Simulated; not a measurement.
**SiH3 (doublet): one geometry, many settings at scale of all distances = 2.400**

Aim: run SiH3 (doublet) at one geometry under a spread of methods and options, and see what each costs and gives.

Method: the settings change from run to run; program: unnamed code, Gaussian basis.

7 further runs of the same task are left out: 1 for a mislabelled method, 4 that didn't finish, 2 set aside as unsound or not needed.

## (1) What is computed

The geometry derives from a PBE0/def2-TZVP stationary point (not a proven minimum). All distances are scaled together.

4 atoms, charge 0, spin multiplicity 2.

Atoms are counted from 1 here; the program's logs count them from 0.

No contacts short enough for the rule that draws bonds.

## (2) BCCD/6-31++G**

File in.yaml:

```yaml
crystal:
  periodic: [false, false, false]
  atoms:
    - {symbol: Si, position_ang: [0.000215, -0.000149, -0.104969]}
    - {symbol: H, position_ang: [3.396836, 0.035023, 0.981882]}
    - {symbol: H, position_ang: [-1.730539, 2.928043, 0.967269]}
    - {symbol: H, position_ang: [-1.672291, -2.958916, 0.975742]}
basis:
  gaussian: {orbitals: "6-31++G**"}
magnetization: {spin_polarized: true, initial_magnetization: 1}
hamiltonian: {xc: {name: PBE0}}
correlation: {method: bccd, electrons: outside_noble_gas}
```

Launch:

```
$ dft run in.yaml --threads 1 --pin off --events-out ev --progress --plain --max-ram 2393MiB
```

The log of the run:

```text
Functional definition: PBE0
  name "PBE0"
  cite "Adamo & Barone, J. Chem. Phys. 110, 6158 (1999) doi:10.1063/1.478522"
  cite "Perdew, Burke & Ernzerhof, Phys. Rev. Lett. 77, 3865 (1996) doi:10.1103/PhysRevLett.77.3865"
  parent pbe
  parameter a = 0.25
  parameter kappa = 0.804
  parameter beta = 0.06672455060314922
  exchange = (1 - a)*pbe_x(kappa = kappa, mu = beta*pi^2/3) + a*exact_x
  correlation = pbe_c(beta = beta)
354 factors; integrals over basis functions are off by at most 5.9e-4 eV
mean field evaluation 1: about -7902.1693 eV, gradient 1.5e1 eV
mean field evaluation 2: about -7902.1746 eV, gradient 1.5e1 eV
mean field evaluation 4: about -7875.7230 eV, gradient 3.9e1 eV
mean field evaluation 8: about -7911.3666 eV, gradient 1.1e0 eV
mean field evaluation 16: about -7911.2716 eV, gradient 2.2e0 eV
mean field evaluation 32: about -7911.3940 eV, gradient 4.4e-5 eV
mean field evaluation 64: about -7911.3561 eV, gradient 1.7e-6 eV
mean field evaluation 96: about -7910.9041 eV, gradient 2.9e-1 eV
mean field evaluation 128: about -7911.0847 eV, gradient 4.0e-2 eV
mean field evaluation 160: about -7911.3929 eV, gradient 1.4e-1 eV
mean field evaluation 192: about -7911.3561 eV, gradient 2.0e-6 eV
mean field evaluation 224: about -7889.8830 eV, gradient 1.9e1 eV
mean field -7911.39403865 eV, -290.7383683851 hartree, gradient 5.8e-6 eV, S^2 2.607664; 14 other end points of the search recorded, 0 dependent functions left out
5 core orbitals not correlated: weight in the atoms' cores, before any rotation towards them, 1.000 or more for the frozen orbitals, at most 0.000 for the correlated occupied ones
reference -7900.13416326 eV, -290.3245755967 hartree; 4, 3 occupied and 32, 33 virtual orbitals, 354 factors
second order -1.19741448 eV of doubles, -0.07540986 eV of singles
cycle   1  -1.57309229 eV  change   -3.0e-1 eV  update   5.1e-2
cycle   2  -1.70579981 eV  change   -1.3e-1 eV  update   2.0e-2
cycle   3  -1.71123781 eV  change   -5.4e-3 eV  update   6.1e-3
cycle   4  -1.71454932 eV  change   -3.3e-3 eV  update   4.2e-3
cycle   5  -1.71676311 eV  change   -2.2e-3 eV  update   3.7e-3
cycle   6  -1.71972921 eV  change   -3.0e-3 eV  update   3.2e-3
cycle   7  -1.72260342 eV  change   -2.9e-3 eV  update   2.2e-3
cycle   8  -1.72467073 eV  change   -2.1e-3 eV  update   1.6e-3
cycle   9  -1.72513653 eV  change   -4.7e-4 eV  update   1.1e-3
cycle  10  -1.72563389 eV  change   -5.0e-4 eV  update   8.1e-4
cycle  11  -1.72602870 eV  change   -3.9e-4 eV  update   7.1e-4
cycle  12  -1.72627679 eV  change   -2.5e-4 eV  update   5.7e-4
cycle  13  -1.72631041 eV  change   -3.4e-5 eV  update   3.2e-4
cycle  14  -1.72648398 eV  change   -1.7e-4 eV  update   1.6e-4
cycle  15  -1.72653742 eV  change   -5.3e-5 eV  update   8.6e-5
cycle  16  -1.72653471 eV  change    2.7e-6 eV  update   6.2e-5
cycle  17  -1.72651213 eV  change    2.3e-5 eV  update   4.9e-5
cycle  18  -1.72651592 eV  change   -3.8e-6 eV  update   4.0e-5
cycle  19  -1.72653097 eV  change   -1.5e-5 eV  update   2.9e-5
cycle  20  -1.72654616 eV  change   -1.5e-5 eV  update   1.8e-5
cycle  21  -1.72654386 eV  change    2.3e-6 eV  update   9.3e-6
cycle  22  -1.72654166 eV  change    2.2e-6 eV  update   5.0e-6
Total energy: -7901.86070493 eV, -290.3880248324 hartree
```

It took 10 s on 1 thread of Arm Neoverse V2, shared host.

From the report: ⟨S²⟩ of the determinant 2.608 (pure doublet: 0.75); correlation -1.7265 eV; largest double amplitude 0.07. The determinant is far from a pure spin state, so its energy mixes those of several spin states (harmless only where they are near-degenerate, as at dissociation).

## (3) CISDT/def2-SVP

File in.yaml:

```yaml
crystal:
  periodic: [false, false, false]
  atoms:
    - {symbol: Si, position_ang: [0.000215, -0.000149, -0.104969]}
    - {symbol: H, position_ang: [3.396836, 0.035023, 0.981882]}
    - {symbol: H, position_ang: [-1.730539, 2.928043, 0.967269]}
    - {symbol: H, position_ang: [-1.672291, -2.958916, 0.975742]}
basis:
  gaussian: {orbitals: def2-SVP}
magnetization: {spin_polarized: false, initial_magnetization: 1}
correlation: {active_space: {ras: {orbitals: [3, 1, 24], electrons: 7, max_holes: 3, max_particles: 3}, fixed_orbitals: true}}
```

Launched as before.

The log of the run:

```text
Functional definition: HF
  name "HF"
  cite "Fock, Z. Phys. 61, 126 (1930) doi:10.1007/BF01340294"
  parent pbe
  exchange = exact_x
  correlation = 0
328 factors; integrals over basis functions are off by at most 7.9e-5 eV
mean field evaluation 1: about -7886.1778 eV, gradient 1.6e1 eV
mean field evaluation 2: about -7886.1795 eV, gradient 1.6e1 eV
mean field evaluation 4: about -7890.4314 eV, gradient 2.8e0 eV
mean field evaluation 8: about -7890.5959 eV, gradient 2.3e-1 eV
mean field evaluation 16: about -7890.8998 eV, gradient 1.7e0 eV
mean field evaluation 32: about -7890.8866 eV, gradient 1.9e0 eV
mean field evaluation 64: about -7890.9471 eV, gradient 4.4e-4 eV
mean field evaluation 96: about -7888.8768 eV, gradient 1.1e1 eV
mean field evaluation 128: about -7890.4142 eV, gradient 1.5e0 eV
mean field evaluation 160: about -7890.1386 eV, gradient 2.7e0 eV
mean field evaluation 192: about -7892.1223 eV, gradient 2.8e0 eV
mean field evaluation 224: about -7886.7927 eV, gradient 9.5e0 eV
mean field evaluation 256: about -7887.9877 eV, gradient 4.3e0 eV
mean field evaluation 288: about -7890.7962 eV, gradient 1.1e0 eV
mean field -7892.40672673 eV, -290.0405975418 hartree, gradient 6.7e-7 eV, S^2 0.750000; 17 other end points of the search recorded, 0 dependent functions left out
reference -7892.40672673 eV, -290.0405975418 hartree; 9, 8 occupied and 24, 25 virtual orbitals, 328 factors
state -7899.21806476 eV, -290.2909095975 hartree
Total energy: -7899.21806476 eV, -290.2909095975 hartree
```

It took 7 s on 1 thread of Arm Neoverse V2, shared host.

From the report: 157,693 determinants.

## (4) CASCI(5,3)/6-31G*

Changes to in.yaml since step 3:

```diff
@@ -8,4 +8,5 @@
 basis:
-  gaussian: {orbitals: def2-SVP}
+  gaussian: {orbitals: "6-31G*"}
 magnetization: {spin_polarized: false, initial_magnetization: 1}
-correlation: {active_space: {ras: {orbitals: [3, 1, 24], electrons: 7, max_holes: 3, max_particles: 3}, fixed_orbitals: true}}
+hamiltonian: {pseudopotentials: {relativity: scalar}}
+correlation: {active_space: {window: {electrons: 5, orbitals: 3}, fixed_orbitals: true}}
```

The command is unchanged.

The log of the run:

```text
Functional definition: HF
  name "HF"
  cite "Fock, Z. Phys. 61, 126 (1930) doi:10.1007/BF01340294"
  parent pbe
  exchange = exact_x
  correlation = 0
270 factors; integrals over basis functions are off by at most 4.8e-5 eV
mean field evaluation 1: about -7902.9358 eV, gradient 1.6e1 eV
mean field evaluation 2: about -7902.9387 eV, gradient 1.6e1 eV
mean field evaluation 4: about -7907.0739 eV, gradient 2.5e0 eV
mean field evaluation 8: about -7907.2243 eV, gradient 2.0e-1 eV
mean field evaluation 16: about -7907.5919 eV, gradient 1.4e-1 eV
mean field evaluation 32: about -7907.2249 eV, gradient 1.5e-1 eV
mean field evaluation 64: about -7909.0839 eV, gradient 2.0e-1 eV
mean field evaluation 96: about -7903.4765 eV, gradient 1.6e1 eV
mean field evaluation 128: about -7908.2746 eV, gradient 2.7e0 eV
mean field evaluation 160: about -7907.6780 eV, gradient 3.9e0 eV
mean field evaluation 192: about -7909.0209 eV, gradient 1.1e0 eV
mean field evaluation 224: about -7906.5288 eV, gradient 7.7e-2 eV
mean field evaluation 256: about -7902.3402 eV, gradient 7.9e0 eV
mean field evaluation 288: about -7908.7188 eV, gradient 4.0e0 eV
mean field evaluation 320: about -7909.0862 eV, gradient 9.9e-7 eV
mean field -7909.08624728 eV, -290.6535586164 hartree, gradient 9.9e-7 eV, S^2 0.750000; 17 other end points of the search recorded, 0 dependent functions left out
reference -7909.08624728 eV, -290.6535586164 hartree; 9, 8 occupied and 16, 17 virtual orbitals, 270 factors
state -7909.08624728 eV, -290.6535586164 hartree
Total energy: -7909.08624728 eV, -290.6535586164 hartree
Relativity: scalar
```

Run time: 0.57 s. Hardware: 1 thread of Arm Neoverse V2, shared host.

From the report: 2 determinants; active occupations 2.00, 2.00, 1.00. With so small a space the active step adds no correlation: the energy is the mean field's.

## (5) MP2 on ROHF/def2-mTZVP

Changes to in.yaml since step 4:

```diff
@@ -8,5 +8,5 @@
 basis:
-  gaussian: {orbitals: "6-31G*"}
+  gaussian: {orbitals: def2-mTZVP, point_charges: [{charge: 1.00, position_ang: [7.671, -0.975, -0.451]}]}
 magnetization: {spin_polarized: false, initial_magnetization: 1}
-hamiltonian: {pseudopotentials: {relativity: scalar}}
-correlation: {active_space: {window: {electrons: 5, orbitals: 3}, fixed_orbitals: true}}
+correlation: {method: mp2, electrons: outside_noble_gas}
+accuracy: high
```

Launched as before.

The log of the run:

```text
Functional definition: HF
  name "HF"
  cite "Fock, Z. Phys. 61, 126 (1930) doi:10.1007/BF01340294"
  parent pbe
  exchange = exact_x
  correlation = 0
496 factors; integrals over basis functions are off by at most 4.3e-9 eV
mean field evaluation 1: about -7890.1491 eV, gradient 1.6e1 eV
mean field evaluation 2: about -7890.1494 eV, gradient 1.6e1 eV
mean field evaluation 4: about -7894.0311 eV, gradient 5.0e0 eV
mean field evaluation 8: about -7895.5498 eV, gradient 1.2e0 eV
mean field evaluation 16: about -7895.5912 eV, gradient 1.7e-4 eV
mean field evaluation 32: about -7892.7714 eV, gradient 8.8e0 eV
mean field evaluation 64: about -7891.9579 eV, gradient 4.4e0 eV
mean field -7895.59121866 eV, -290.1576254619 hartree, gradient 3.2e-8 eV, S^2 0.750000; 6 other end points of the search recorded, 0 dependent functions left out
mean field evaluation 96: about -7896.4589 eV, gradient 6.8e0 eV
unrestricted determinant -7900.84587601 eV, -290.3507305576 hartree, S^2 2.6886
5 core orbitals not correlated: weight in the atoms' cores, before any rotation towards them, 1.000 or more for the frozen orbitals, at most 0.000 for the correlated occupied ones
reference -7895.59121866 eV, -290.1576254619 hartree; 4, 3 occupied and 22, 23 virtual orbitals, 496 factors
second order -3.72423912 eV of doubles, -0.00034973 eV of singles
WARN: the method's energy lies above the unrestricted determinant's, so it is not that of the lowest state
Total energy: -7899.31580751 eV, -290.2945015775 hartree
```

Wall time 0.48 s (1 thread of Arm Neoverse V2, shared host).

The report marks this result as in doubt.

## (6) CASCI(1,3)/6-31G

File in.yaml:

```yaml
crystal:
  periodic: [false, false, false]
  atoms:
    - {symbol: Si, position_ang: [0.000215, -0.000149, -0.104969]}
    - {symbol: H, position_ang: [3.396836, 0.035023, 0.981882]}
    - {symbol: H, position_ang: [-1.730539, 2.928043, 0.967269]}
    - {symbol: H, position_ang: [-1.672291, -2.958916, 0.975742]}
basis:
  gaussian: {orbitals: 6-31G, point_charges: [{charge: 1.00, position_ang: [6.559, 0.478, -0.325]}]}
magnetization: {spin_polarized: false, initial_magnetization: 1}
correlation: {active_space: {window: {electrons: 1, orbitals: 3}, fixed_orbitals: true}}
output: {forces: true}
```

The command is unchanged.

The log of the run:

```text
Functional definition: HF
  name "HF"
  cite "Fock, Z. Phys. 61, 126 (1930) doi:10.1007/BF01340294"
  parent pbe
  exchange = exact_x
  correlation = 0
239 factors; integrals over basis functions are off by at most 2.1e-4 eV
mean field evaluation 1: about -7888.9473 eV, gradient 1.6e1 eV
mean field evaluation 2: about -7888.9470 eV, gradient 1.6e1 eV
mean field evaluation 4: about -7893.1569 eV, gradient 4.0e0 eV
mean field evaluation 8: about -7894.5945 eV, gradient 2.3e0 eV
mean field evaluation 16: about -7894.7725 eV, gradient 9.6e-5 eV
mean field evaluation 32: about -7891.4362 eV, gradient 6.0e0 eV
mean field evaluation 64: about -7894.0188 eV, gradient 4.9e0 eV
mean field -7894.77248612 eV, -290.1275375960 hartree, gradient 1.7e-6 eV, S^2 0.750000; 4 other end points of the search recorded, 0 dependent functions left out
reference -7894.77248612 eV, -290.1275375960 hartree; 9, 8 occupied and 10, 11 virtual orbitals, 239 factors
state -7894.77248612 eV, -290.1275375960 hartree
the calculation of the forces begins
Total energy: -7894.77248612 eV, -290.1275375960 hartree
Atom 0 at     0.000215    -0.000149    -0.104969 Å, force     0.541095     1.383544     0.976851 eV/Å
Atom 1 at     3.396836     0.035023     0.981882 Å, force    -1.128467     0.104119    -0.667532 eV/Å
Atom 2 at    -1.730539     2.928043     0.967269 Å, force     0.923050    -1.439047    -0.502425 eV/Å
Atom 3 at    -1.672291    -2.958916     0.975742 Å, force    -0.000635     0.002498     0.003946 eV/Å
Dipole moment:    -1.462314    -0.286807    -0.578189 e Å
```

Run time: 0.21 s. Hardware: 1 thread of Arm Neoverse V2, shared host.

From the report: 3 determinants; active occupations 1.00, 0.00, 0.00. With so small a space the active step adds no correlation: the energy is the mean field's.

## (7) NEVPT2(3,4)/6-31G

File in.yaml:

```yaml
crystal:
  periodic: [false, false, false]
  atoms:
    - {symbol: Si, position_ang: [0.000215, -0.000149, -0.104969]}
    - {symbol: H, position_ang: [3.396836, 0.035023, 0.981882]}
    - {symbol: H, position_ang: [-1.730539, 2.928043, 0.967269]}
    - {symbol: H, position_ang: [-1.672291, -2.958916, 0.975742]}
basis:
  gaussian: {orbitals: 6-31G}
magnetization: {spin_polarized: false, initial_magnetization: 1}
correlation: {method: sc_nevpt2, electrons: all, active_space: {window: {electrons: 3, orbitals: 4}}}
accuracy: high
scf: {lower_state_search: off}
```

Launched as before.

The log of the run:

```text
Functional definition: HF
  name "HF"
  cite "Fock, Z. Phys. 61, 126 (1930) doi:10.1007/BF01340294"
  parent pbe
  exchange = exact_x
  correlation = 0
these checks for a lower state are left out or cut short: stability, starts, cluster_reference, orbital_swaps, neighbouring_geometries, increment
387 factors; integrals over basis functions are off by at most 3.4e-9 eV
mean field evaluation 1: about -7888.0678 eV, gradient 1.6e1 eV
mean field evaluation 2: about -7888.0673 eV, gradient 1.6e1 eV
mean field evaluation 4: about -7892.1938 eV, gradient 2.4e0 eV
mean field evaluation 8: about -7892.3432 eV, gradient 1.3e-1 eV
mean field evaluation 16: about -7894.1968 eV, gradient 4.3e-1 eV
mean field -7894.20414806 eV, -290.1066515575 hartree, gradient 1.2e-8 eV, S^2 0.750000; 0 other end points of the search recorded, 0 dependent functions left out
reference -7894.20414806 eV, -290.1066515575 hartree; 9, 8 occupied and 10, 11 virtual orbitals, 387 factors
state -7898.48668006 eV, -290.2640317058 hartree
state -7898.48668006 eV, -290.2640317058 hartree; corrected -7899.17420974 eV, -290.2892979554 hartree
WARN: 1 active orbitals are nearly empty or full. The corrections depend on them more than the energy does, and are more stable in an active space without them
Total energy: -7899.17420974 eV, -290.2892979554 hartree
Checks for a lower state left out: stability, starts, cluster_reference, orbital_swaps, neighbouring_geometries, increment
```

Wall time 2.4 s (1 thread of Arm Neoverse V2, shared host).

From the report: 24 determinants; active occupations 1.01, 1.00, 0.98, 0.00. The report marks this result as in doubt.

## (8) FCI/6-31G

Changes to in.yaml since step 7:

```diff
@@ -10,4 +10,3 @@
 magnetization: {spin_polarized: false, initial_magnetization: 1}
-correlation: {method: sc_nevpt2, electrons: all, active_space: {window: {electrons: 3, orbitals: 4}}}
-accuracy: high
-scf: {lower_state_search: off}
+hamiltonian: {pseudopotentials: {relativity: none}}
+correlation: {method: fci, electrons: valence}
```

The command is unchanged.

The log of the run:

```text
Functional definition: HF
  name "HF"
  cite "Fock, Z. Phys. 61, 126 (1930) doi:10.1007/BF01340294"
  parent pbe
  exchange = exact_x
  correlation = 0
369 factors; integrals over basis functions are off by at most 1.2e-7 eV
mean field evaluation 1: about -7888.0679 eV, gradient 1.6e1 eV
mean field evaluation 2: about -7888.0674 eV, gradient 1.6e1 eV
mean field evaluation 4: about -7892.1940 eV, gradient 2.4e0 eV
mean field evaluation 8: about -7892.3432 eV, gradient 1.3e-1 eV
mean field evaluation 16: about -7893.7204 eV, gradient 3.1e0 eV
mean field evaluation 32: about -7892.7096 eV, gradient 1.6e-1 eV
mean field evaluation 64: about -7893.1356 eV, gradient 4.5e0 eV
mean field evaluation 96: about -7892.7703 eV, gradient 1.2e1 eV
mean field evaluation 128: about -7891.6747 eV, gradient 2.8e-3 eV
mean field evaluation 160: about -7894.2041 eV, gradient 2.0e-4 eV
mean field evaluation 192: about -7894.0138 eV, gradient 4.6e0 eV
mean field evaluation 224: about -7891.7553 eV, gradient 6.4e0 eV
mean field evaluation 256: about -7892.3429 eV, gradient 2.0e-6 eV
mean field -7894.20414878 eV, -290.1066515840 hartree, gradient 1.3e-6 eV, S^2 0.750000; 17 other end points of the search recorded, 0 dependent functions left out
determinant -7894.20414878 eV, -290.1066515840 hartree, with singles and doubles -7900.42959023 eV, -290.3354323373 hartree
determinant -7892.71122086 eV, -290.0517874947 hartree, with singles and doubles -7899.93558743 eV, -290.3172780693 hartree
determinant -7892.34291823 eV, -290.0382526229 hartree, with singles and doubles -7900.41662307 eV, -290.3349558032 hartree
determinant -7891.67473125 eV, -290.0136972043 hartree, with singles and doubles -7897.99891787 eV, -290.2461067759 hartree
determinant -7894.20414878 eV, -290.1066515840 hartree, with singles and doubles -7901.13388430 eV, -290.3613146671 hartree
determinant -7892.71122086 eV, -290.0517874947 hartree, with no singles and doubles
determinant -7892.34291823 eV, -290.0382526229 hartree, with singles and doubles -7903.71925224 eV, -290.4563251865 hartree
mean field evaluation 288: about -7892.3454 eV, gradient 4.5e-2 eV
unrestricted determinant -7900.14611216 eV, -290.3250147105 hartree, S^2 2.6889
5 core orbitals not correlated: weight in the atoms' cores, before any rotation towards them, 1.000 or more for the frozen orbitals, at most 0.000 for the correlated occupied ones
reference -7894.20414878 eV, -290.1066515840 hartree; 4, 3 occupied and 10, 11 virtual orbitals, 369 factors
state -7900.92798274 eV, -290.3537479243 hartree
5 core orbitals not correlated: weight in the atoms' cores, before any rotation towards them, 1.000 or more for the frozen orbitals, at most 0.000 for the correlated occupied ones
state -7900.92813032 eV, -290.3537533480 hartree
Total energy: -7900.92813032 eV, -290.3537533480 hartree
```

Wall time 11 s (1 thread of Arm Neoverse V2, shared host).

From the report: 182,260 determinants, symmetry A'.

(Part 1 of 2 ends here.)
